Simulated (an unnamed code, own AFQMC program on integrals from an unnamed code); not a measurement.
# CHN (singlet): quantum Monte Carlo beside coupled cluster at distance N1–C2 = 3.098 Å, cc-pVDZ

How near does AFQMC come to the top of the ladder for CHN (singlet)?

Method: cc-pVDZ, frozen cores; program: unnamed code, Gaussian basis, and an in-house AFQMC program on its integrals; all values are calculated.

Plan: PBE (unrestricted); r2SCAN (unrestricted); PBE0 (unrestricted); B3LYP (unrestricted); wB97M-V (unrestricted); B2PLYP (unrestricted); CCSD(T) on RHF; CCSDT(Q) on RHF; Phaseless AFQMC, CISD trial on RHF; Phaseless AFQMC, single-determinant trial on RHF; Phaseless AFQMC, first-order trial on RHF; Free-projection AFQMC, CISD trial on RHF; UHF; CCSD(T) on UHF; CCSDT(Q) on UHF; Phaseless AFQMC, CISD trial on UHF; Phaseless AFQMC, single-determinant trial on UHF; Free-projection AFQMC, CISD trial on UHF.

5 further runs of the same task are left out: 5 that didn't finish.

### Step 1. What is computed

The geometry derives from a PBE0/def2-TZVP stationary point (not a proven minimum). One bond is set to the value named and the two fragments are kept rigid.

3 atoms, charge 0, spin multiplicity 1.

Atoms are counted from 1 here; the program's logs count them from 0.

Bond lengths: N1–H3 0.997 Å.

### Step 2. PBE (unrestricted)

Input file in.yaml:

```yaml
crystal:
  periodic: [false, false, false]
  atoms:
    - {symbol: N, position_ang: [0.000000, 0.000000, 0.700337]}
    - {symbol: C, position_ang: [0.000000, 0.000000, -2.397663]}
    - {symbol: H, position_ang: [0.000000, 0.000000, 1.697326]}
basis:
  gaussian: {orbitals: cc-pVDZ}
magnetization: {spin_polarized: true, initial_magnetization: 0}
hamiltonian: {xc: {name: PBE}}
output: {orbitals: {seedname: orbitals}}
```

On the command line:

```console
$ dft run in.yaml --threads 1 --pin off --events-out ev --progress --plain --max-ram 1382MiB
```

Output:

```text
Functional definition: PBE
  name "PBE"
  cite "Perdew, Burke & Ernzerhof, Phys. Rev. Lett. 77, 3865 (1996) doi:10.1103/PhysRevLett.77.3865"
  parent pbe
  parameter kappa = 0.804
  parameter beta = 0.06672455060314922
  exchange = pbe_x(kappa = kappa, mu = beta*pi^2/3)
  correlation = pbe_c(beta = beta)
315 factors; integrals over basis functions are off by at most 1.5e-3 eV
mean field evaluation 1: about -2479.6106 eV, gradient 6.6e1 eV
mean field evaluation 2: about -2014.2280 eV, gradient 1.2e2 eV
mean field evaluation 4: about -2488.2069 eV, gradient 5.6e1 eV
mean field evaluation 8: about -2518.7319 eV, gradient 3.9e1 eV
mean field evaluation 16: about -2526.5543 eV, gradient 1.8e0 eV
mean field evaluation 32: about -2527.3256 eV, gradient 2.1e0 eV
mean field evaluation 64: about -2526.6013 eV, gradient 4.8e-6 eV
mean field evaluation 96: about -2526.8466 eV, gradient 1.6e0 eV
mean field -2529.06805844 eV, -92.9415368837 hartree, gradient 6.6e-6 eV, S^2 1.988709; 10 other end points of the search recorded, 0 dependent functions left out
reference -2529.06807947 eV, -92.9415376567 hartree; 7, 7 occupied and 26, 26 virtual orbitals, 315 factors
Total energy: -2529.06807947 eV, -92.9415376567 hartree
```

It took 2.2 s on 1 thread of Intel Xeon Platinum 8488C (Sapphire Rapids), shared host.

From the report: ⟨S²⟩ of the determinant 1.989 (pure singlet: 0.00). The determinant is far from a pure spin state, so its energy mixes those of several spin states (harmless only where they are near-degenerate, as at dissociation).

### Step 3. r2SCAN (unrestricted)

Edit in.yaml of step 2 so:

```diff
@@ -9,3 +9,2 @@
 magnetization: {spin_polarized: true, initial_magnetization: 0}
-hamiltonian: {xc: {name: PBE}}
-output: {orbitals: {seedname: orbitals}}
+hamiltonian: {xc: {name: r2SCAN}}
```

Launched as before.

Output, cut to the lines that bear on the results:

```text
Functional definition: r2SCAN
  name "r2SCAN"
  cite "Furness, Kaplan, Ning, Perdew & Sun, J. Phys. Chem. Lett. 11, 8208 (2020) doi:10.1021/acs.jpclett.0c02405"
  cite "Furness, Kaplan, Ning, Perdew & Sun, J. Phys. Chem. Lett. 11, 9248 (2020) doi:10.1021/acs.jpclett.0c03077"
  parent r2scan
[...]
315 factors; integrals over basis functions are off by at most 1.5e-3 eV
[...]
mean field -2531.30998134 eV, -93.0239260305 hartree, gradient 1.6e-6 eV, S^2 2.007476; 6 other end points of the search recorded, 0 dependent functions left out
reference -2531.30998791 eV, -93.0239262723 hartree; 7, 7 occupied and 26, 26 virtual orbitals, 315 factors
Total energy: -2531.30998791 eV, -93.0239262723 hartree
```

Run time: 2.8 s. Hardware: 1 thread of Intel Xeon Platinum 8488C (Sapphire Rapids), shared host.

From the report: ⟨S²⟩ of the determinant 2.007 (pure singlet: 0.00). The determinant is far from a pure spin state, so its energy mixes those of several spin states (harmless only where they are near-degenerate, as at dissociation).

### Step 4. PBE0 (unrestricted)

Edit in.yaml of step 3 so:

```diff
@@ -9,2 +9,3 @@
 magnetization: {spin_polarized: true, initial_magnetization: 0}
-hamiltonian: {xc: {name: r2SCAN}}
+hamiltonian: {xc: {name: PBE0}}
+output: {orbitals: {seedname: orbitals}}
```

Launched as before.

Output, cut to the lines that bear on the results:

```text
Functional definition: PBE0
  name "PBE0"
  cite "Adamo & Barone, J. Chem. Phys. 110, 6158 (1999) doi:10.1063/1.478522"
  cite "Perdew, Burke & Ernzerhof, Phys. Rev. Lett. 77, 3865 (1996) doi:10.1103/PhysRevLett.77.3865"
  parent pbe
[...]
315 factors; integrals over basis functions are off by at most 1.5e-3 eV
[...]
mean field -2529.62426930 eV, -92.9619772557 hartree, gradient 4.5e-6 eV, S^2 2.004642; 3 other end points of the search recorded, 0 dependent functions left out
reference -2529.62428447 eV, -92.9619778134 hartree; 7, 7 occupied and 26, 26 virtual orbitals, 315 factors
Total energy: -2529.62428447 eV, -92.9619778134 hartree
```

It took 0.99 s on 1 thread of Intel Xeon Platinum 8488C (Sapphire Rapids), shared host.

From the report: ⟨S²⟩ of the determinant 2.005 (pure singlet: 0.00). The determinant is far from a pure spin state, so its energy mixes those of several spin states (harmless only where they are near-degenerate, as at dissociation).

### Step 5. B3LYP (unrestricted)

Edit in.yaml of step 4 so:

```diff
@@ -9,3 +9,2 @@
 magnetization: {spin_polarized: true, initial_magnetization: 0}
-hamiltonian: {xc: {name: PBE0}}
-output: {orbitals: {seedname: orbitals}}
+hamiltonian: {xc: {name: B3LYP}}
```

Launched as before.

Output, cut to the lines that bear on the results:

```text
Functional definition: B3LYP
  name "B3LYP"
  cite "Stephens, Devlin, Chabalowski & Frisch, J. Phys. Chem. 98, 11623 (1994) doi:10.1021/j100096a001"
  cite "Becke, Phys. Rev. A 38, 3098 (1988) doi:10.1103/PhysRevA.38.3098"
  cite "Lee, Yang & Parr, Phys. Rev. B 37, 785 (1988) doi:10.1103/PhysRevB.37.785"
  cite "Vosko, Wilk & Nusair, Can. J. Phys. 58, 1200 (1980) doi:10.1139/p80-159"
[...]
315 factors; integrals over basis functions are off by at most 1.5e-3 eV
[...]
mean field -2532.76537372 eV, -93.0774107141 hartree, gradient 4.5e-6 eV, S^2 2.001486; 3 other end points of the search recorded, 0 dependent functions left out
reference -2532.76552896 eV, -93.0774164192 hartree; 7, 7 occupied and 26, 26 virtual orbitals, 315 factors
Total energy: -2532.76552896 eV, -93.0774164192 hartree
```

Run time: 0.99 s. Hardware: 1 thread of Intel Xeon Platinum 8488C (Sapphire Rapids), shared host.

From the report: ⟨S²⟩ of the determinant 2.001 (pure singlet: 0.00). The determinant is far from a pure spin state, so its energy mixes those of several spin states (harmless only where they are near-degenerate, as at dissociation).

### Step 6. wB97M-V (unrestricted)

Edit in.yaml of step 5 so:

```diff
@@ -9,2 +9,3 @@
 magnetization: {spin_polarized: true, initial_magnetization: 0}
-hamiltonian: {xc: {name: B3LYP}}
+hamiltonian: {xc: {name: wB97M-V}}
+output: {orbitals: {seedname: orbitals}}
```

The command is unchanged.

Output, cut to the lines that bear on the results:

```text
Functional definition: wB97M-V
  name "wB97M-V"
  cite "Mardirossian & Head-Gordon, J. Chem. Phys. 144, 214110 (2016) doi:10.1063/1.4952647"
  cite "Becke, J. Chem. Phys. 107, 8554 (1997) doi:10.1063/1.475007"
  cite "Vydrov & Van Voorhis, J. Chem. Phys. 133, 244103 (2010) doi:10.1063/1.3521275"
  # Of w^i u^j: cxij and so on, Table III.
[...]
  gx(w, u) = 1 - cx + cx01*u + cx10*w
  gss(w, u) = css00 + css04*u^4 + css10*w + css20*w^2 + css43*w^4*u^3
  gos(w, u) = cos00 + cos10*w + (cos20 + cos21*u)*w^2 + (cos60 + cos61*u)*w^6
[...]
      + integral(e_c_pw_mod_opposite_spin*gos(b97_w_opposite, b97_u_opposite)) + vv10(b, c)
315 factors; integrals over basis functions are off by at most 1.5e-3 eV
89 factors; integrals over basis functions are off by at most 5.4e-5 eV
[...]
mean field -2531.76676653 eV, -93.0407125769 hartree, gradient 3.2e-6 eV, S^2 2.003448; 3 other end points of the search recorded, 0 dependent functions left out
reference -2531.76679094 eV, -93.0407134739 hartree; 7, 7 occupied and 26, 26 virtual orbitals, 315 factors
Total energy: -2531.76679094 eV, -93.0407134739 hartree
```

Run time: 5.5 s. Hardware: 1 thread of Intel Xeon Platinum 8488C (Sapphire Rapids), shared host.

From the report: ⟨S²⟩ of the determinant 2.003 (pure singlet: 0.00). The determinant is far from a pure spin state, so its energy mixes those of several spin states (harmless only where they are near-degenerate, as at dissociation).

### Step 7. B2PLYP (unrestricted)

Edit in.yaml of step 6 so:

```diff
@@ -9,3 +9,3 @@
 magnetization: {spin_polarized: true, initial_magnetization: 0}
-hamiltonian: {xc: {name: wB97M-V}}
-output: {orbitals: {seedname: orbitals}}
+hamiltonian: {xc: {name: B2PLYP}}
+correlation: {electrons: outside_noble_gas}
```

Launched as before.

Output, cut to the lines that bear on the results:

```text
Functional definition: B2PLYP
  name "B2PLYP"
  cite "Grimme, J. Chem. Phys. 124, 034108 (2006) doi:10.1063/1.2148954"
  cite "Becke, Phys. Rev. A 38, 3098 (1988) doi:10.1103/PhysRevA.38.3098"
  cite "Lee, Yang & Parr, Phys. Rev. B 37, 785 (1988) doi:10.1103/PhysRevB.37.785"
[...]
315 factors; integrals over basis functions are off by at most 1.5e-3 eV
[...]
mean field -2528.99730033 eV, -92.9389365711 hartree, gradient 1.1e-6 eV, S^2 2.009496; 7 other end points of the search recorded, 0 dependent functions left out
2 core orbitals not correlated: weight in the atoms' cores, before any rotation towards them, 1.000 or more for the frozen orbitals, at most 0.000 for the correlated occupied ones
reference -2528.99739680 eV, -92.9389401163 hartree; 5, 5 occupied and 26, 26 virtual orbitals, 315 factors
second order -5.15727410 eV of doubles, -0.00000000 eV of singles
Total energy: -2530.38986080 eV, -92.9901122247 hartree
```

Wall time 2.8 s (1 thread of Intel Xeon Platinum 8488C (Sapphire Rapids), shared host).

From the report: ⟨S²⟩ of the determinant 2.009 (pure singlet: 0.00). The determinant is far from a pure spin state, so its energy mixes those of several spin states (harmless only where they are near-degenerate, as at dissociation).

### Step 8. CCSD(T) on RHF

Edit in.yaml of step 7 so:

```diff
@@ -8,4 +8,3 @@
   gaussian: {orbitals: cc-pVDZ}
-magnetization: {spin_polarized: true, initial_magnetization: 0}
-hamiltonian: {xc: {name: B2PLYP}}
-correlation: {electrons: outside_noble_gas}
+magnetization: {spin_polarized: false}
+correlation: {method: ccsd_t, electrons: outside_noble_gas, hamiltonian_folder: ham}
```

Same command.

Output, cut to the lines that bear on the results:

```text
Functional definition: HF
  name "HF"
  cite "Fock, Z. Phys. 61, 126 (1930) doi:10.1007/BF01340294"
  parent pbe
[...]
315 factors; integrals over basis functions are off by at most 1.5e-3 eV
[...]
mean field -2515.87622163 eV, -92.4567458229 hartree, gradient 1.1e-6 eV, S^2 0.000000; 17 other end points of the search recorded, 0 dependent functions left out; unrestricted orbitals would lower it
[...]
determinant -2515.87622163 eV, -92.4567458229 hartree, with singles and doubles -2522.60183126 eV, -92.7039074177 hartree
determinant -2515.82398417 eV, -92.4548261314 hartree, with singles and doubles -2522.62199823 eV, -92.7046485403 hartree
determinant -2515.55342988 eV, -92.4448834449 hartree, with singles and doubles -2522.40030163 eV, -92.6965013406 hartree
determinant -2508.92113042 eV, -92.2011509351 hartree, with singles and doubles -2521.77567493 eV, -92.6735467326 hartree
[...]
determinant -2515.55342988 eV, -92.4448834449 hartree, with singles and doubles -2522.50760402 eV, -92.7004446305 hartree
determinant -2508.92113042 eV, -92.2011509351 hartree, with singles and doubles -2525.36706051 eV, -92.8055277185 hartree
unrestricted determinant -2521.27741868 eV, -92.6552361532 hartree, S^2 2.0200
2 core orbitals not correlated: weight in the atoms' cores, before any rotation towards them, 1.000 or more for the frozen orbitals, at most 0.000 for the correlated occupied ones
reference -2508.92113042 eV, -92.2011509351 hartree; 5, 5 occupied and 26, 26 virtual orbitals, 315 factors
second order -23.48084687 eV of doubles, -0.00000000 eV of singles
cycle   1  -11.27429956 eV  change    -1.4e0 eV  update   1.4e-1
[...]
cycle  28  -16.44591649 eV  change   -1.0e-5 eV  update   1.4e-6
perturbative correction -4.35682589 eV, -0.1601103982 hartree
WARN: the results are in doubt because among natural orbitals full CI differs from the method by +0.931 eV
Total energy: -2529.72387280 eV, -92.9656376170 hartree
In doubt: among natural orbitals full CI differs from the method by +0.931 eV
```

It took 2.3 s on 1 thread of Intel Xeon Platinum 8488C (Sapphire Rapids), shared host.

From the report: correlation -20.8027 eV; T1 0.050; largest double amplitude 0.77. Mind the lines of doubt at the end of the log.

This run also writes the integrals to the folder ham.

### Step 9. CCSDT(Q) on RHF

Edit in.yaml of step 8 so:

```diff
@@ -9,2 +9,2 @@
 magnetization: {spin_polarized: false}
-correlation: {method: ccsd_t, electrons: outside_noble_gas, hamiltonian_folder: ham}
+correlation: {method: ccsdt_q, electrons: outside_noble_gas}
```

Same command.

Output, cut to the lines that bear on the results:

```text
Functional definition: HF
  name "HF"
  cite "Fock, Z. Phys. 61, 126 (1930) doi:10.1007/BF01340294"
  parent pbe
[...]
557 factors; integrals over basis functions are off by at most 1.9e-7 eV
[...]
mean field -2515.87626468 eV, -92.4567474046 hartree, gradient 1.1e-6 eV, S^2 0.000000; 17 other end points of the search recorded, 0 dependent functions left out; unrestricted orbitals would lower it
[...]
determinant -2515.87626468 eV, -92.4567474046 hartree, with singles and doubles -2522.60187267 eV, -92.7039089396 hartree
determinant -2515.82403574 eV, -92.4548280268 hartree, with singles and doubles -2522.62202662 eV, -92.7046495838 hartree
determinant -2515.55346672 eV, -92.4448847984 hartree, with singles and doubles -2522.40031243 eV, -92.6965017374 hartree
determinant -2508.92120041 eV, -92.2011535072 hartree, with singles and doubles -2521.77571848 eV, -92.6735483332 hartree
[...]
determinant -2515.55346672 eV, -92.4448847984 hartree, with singles and doubles -2522.50765463 eV, -92.7004464907 hartree
determinant -2508.92120041 eV, -92.2011535072 hartree, with singles and doubles -2525.36704578 eV, -92.8055271771 hartree
unrestricted determinant -2521.27743667 eV, -92.6552368145 hartree, S^2 2.0200
2 core orbitals not correlated: weight in the atoms' cores, before any rotation towards them, 1.000 or more for the frozen orbitals, at most 0.000 for the correlated occupied ones
reference -2508.92120041 eV, -92.2011535072 hartree; 5, 5 occupied and 26, 26 virtual orbitals, 557 factors
second order -23.48079875 eV of doubles, -0.00000000 eV of singles
cycle   1  -11.27429173 eV  change    -1.4e0 eV  update   1.6e-1
[...]
cycle  45  -18.61910675 eV  change    7.9e-7 eV  update   6.1e-8
perturbative correction 3.76030992 eV, 0.1381888406 hartree
WARN: the results are in doubt because among natural orbitals full CI differs from the method by -2.215 eV
Total energy: -2523.77999724 eV, -92.7472042191 hartree
In doubt: among natural orbitals full CI differs from the method by -2.215 eV
```

Run time: 7 s. Hardware: 1 thread of Intel Xeon Platinum 8488C (Sapphire Rapids), shared host.

From the report: correlation -14.8588 eV; T1 0.059; largest double amplitude 0.92. The program marks this result as in doubt; its last lines say why.

### Step 10. Phaseless AFQMC, CISD trial on RHF

It reads the integrals that the CCSD(T) run on this determinant wrote.

On the command line:

```console
$ afqmc ham --method phaseless --trial cisd --walkers 60 --populations 1 --least-time 40 --time-step 0.005 --steps-per-block 50 --equilibration-blocks 40 --max-blocks 300 --target-error 0.00076 --factor-cut 1e-05 --seed 6785 --release-times 0.24,0.51,0.99,1.62,2.4 --release-step 0.03 --release-every 4 --taylor-order 6
```

Output:

```text
orbitals 31  electrons 5 5  factors 199 of 315
reference energy -92.20115094 Eh
CCSD correlation -0.60437527 Eh in 21 cycles, weight of the determinant in the CISD state 0.3451
energy of the start -92.805526 Eh
 block  time / (1/Eh)  mean weight  energy / Eh
     1     0.250  1.0002  -92.769207
     2     0.500  1.0016  -92.766773
     3     0.750  1.0008  -92.798470
     4     1.000  0.9976  -92.784305
     5     1.250  0.9979  -92.774076
     6     1.500  1.0028  -92.770874
     7     1.750  0.9990  -92.772394
     8     2.000  1.0004  -92.751965
     9     2.250  1.0005  -92.766642
    10     2.500  1.0005  -92.764820
    17     4.250  1.0011  -92.805511
    25     6.250  1.0002  -92.780518
    33     8.250  1.0043  -92.847963
    41    10.250  0.9986  -92.747223
    49    12.250  1.0030  -92.762275
    57    14.250  1.0036  -92.869723
    65    16.250  0.9981  -92.780845
    73    18.250  0.9981  -92.758173
    81    20.250  0.9989  -92.874588
    89    22.250  0.9996  -92.790811
    97    24.250  1.0032  -92.767159
   105    26.250  0.9971  -92.720234
   113    28.250  1.0016  -92.783574
   121    30.250  1.0024  -92.778466
   129    32.250  1.0003  -92.762419
   137    34.250  1.0018  -92.846486
   145    36.250  0.9983  -92.734910
   153    38.250  0.9984  -92.749781
   161    40.250  0.9980  -92.778450
   169    42.250  1.0026  -92.758861
   177    44.250  0.9989  -92.728951
   185    46.250  0.9986  -92.719618
   193    48.250  1.0005  -92.780555
   201    50.250  0.9956  -92.789859
   209    52.250  0.9875  -92.717177
   217    54.250  0.9991  -92.803329
   225    56.250  1.0014  -92.743441
   233    58.250  0.9976  -92.749245
   241    60.250  1.0033  -92.796494
   249    62.250  0.9988  -92.768025
   257    64.250  0.9861  -92.778184
   265    66.250  0.9947  -92.653299
   273    68.250  0.9973  -92.760211
   281    70.250  1.0002  -92.757218
   289    72.250  0.9992  -92.751598
   297    74.250  0.9989  -92.794160
   305    76.250  0.9976  -92.795721
   313    78.250  0.9988  -92.747674
   321    80.250  1.0019  -92.804951
   329    82.250  0.9958  -92.739323
   337    84.250  0.9964  -92.725673
blocks merged  error / Eh  count
     1  0.002665  300
     2  0.002738  150
     4  0.003162  75
     8  0.003773  37
    16  0.004201  18
    32  0.004353  9
released: time / (1/Eh)  energy / Eh  error  mean overlap
  0.24  -92.772653  0.012731  1.0019
  0.51  -92.789314  0.008482  0.9953
  0.99  -92.798213  0.010881  1.0216
  1.62  -92.792941  0.009611  1.0516
  2.40  -92.825611  0.021818  1.0582
energy -92.771178 +/- 0.004201 Eh
```

Energy -2524.4324 ± 0.1143 eV. The run doesn't count as converged. Caveats: constraint bias not in the error; error above the target; large difference.

### Step 11. Phaseless AFQMC, single-determinant trial on RHF (settings varied)

It reads the integrals that the CCSD(T) run on this determinant wrote.

On the command line:

```console
$ afqmc ham --method phaseless --trial hf --walkers 80 --populations 1 --least-time 40 --time-step 0.005 --steps-per-block 25 --equilibration-blocks 80 --max-blocks 320 --target-error 0.00152 --factor-cut 1e-05 --seed 1655 --taylor-order 8
```

Output:

```text
orbitals 31  electrons 5 5  factors 199 of 315
reference energy -92.20115094 Eh
CCSD correlation -0.60437527 Eh in 21 cycles, weight of the determinant in the CISD state 0.3451
energy of the start -92.201151 Eh
 block  time / (1/Eh)  mean weight  energy / Eh
     1     0.125  0.9998  -92.297759
     2     0.250  1.0032  -92.352542
     3     0.375  1.0035  -92.396788
     4     0.500  1.0006  -92.471857
     5     0.625  1.0017  -92.511189
     6     0.750  1.0042  -92.575383
     7     0.875  1.0015  -92.540691
     8     1.000  0.9979  -92.512385
     9     1.125  1.0010  -92.496064
    10     1.250  1.0008  -92.515291
    11     1.375  1.0005  -92.542317
    21     2.625  1.0004  -92.647730
    31     3.875  1.0017  -92.672352
    41     5.125  1.0001  -92.889530
    51     6.375  1.0042  -92.782495
    61     7.625  1.0006  -92.801619
    71     8.875  0.9965  -92.575585
    81    10.125  1.0011  -92.637880
    91    11.375  1.0040  -93.058472
   101    12.625  0.9968  -92.608663
   111    13.875  0.9989  -92.612942
   121    15.125  1.0025  -92.690373
   131    16.375  1.0027  -92.560481
   141    17.625  0.9996  -92.702545
   151    18.875  1.0021  -92.526309
   161    20.125  1.0019  -92.712820
   171    21.375  0.9979  -92.558823
   181    22.625  1.0020  -92.652107
   191    23.875  0.9974  -92.669024
   201    25.125  1.0017  -92.641943
   211    26.375  0.9966  -92.605321
   221    27.625  1.0001  -92.595613
   231    28.875  0.9997  -92.523880
   241    30.125  0.9984  -92.555470
   251    31.375  0.9994  -92.682354
   261    32.625  0.9999  -92.492369
   271    33.875  1.0010  -92.487552
   281    35.125  1.0018  -92.596670
   291    36.375  1.0036  -92.614944
   301    37.625  0.9976  -92.545329
   311    38.875  1.0016  -92.548507
   321    40.125  0.9993  -92.593231
   331    41.375  1.0010  -92.597126
   341    42.625  1.0013  -92.625205
   351    43.875  1.0031  -92.698305
   361    45.125  1.0018  -92.651851
   371    46.375  1.0063  -92.928851
   381    47.625  0.9969  -92.691090
   391    48.875  1.0025  -92.532959
blocks merged  error / Eh  count
     1  0.005242  320
     2  0.006610  160
     4  0.007867  80
     8  0.008399  40
    16  0.010268  20
    32  0.005990  10
energy -92.624870 +/- 0.010268 Eh
```

Energy -2520.4511 ± 0.2794 eV. The run doesn't count as converged. Caveats: constraint bias not in the error; error above the target; large difference.

[end of part 1 of 2]
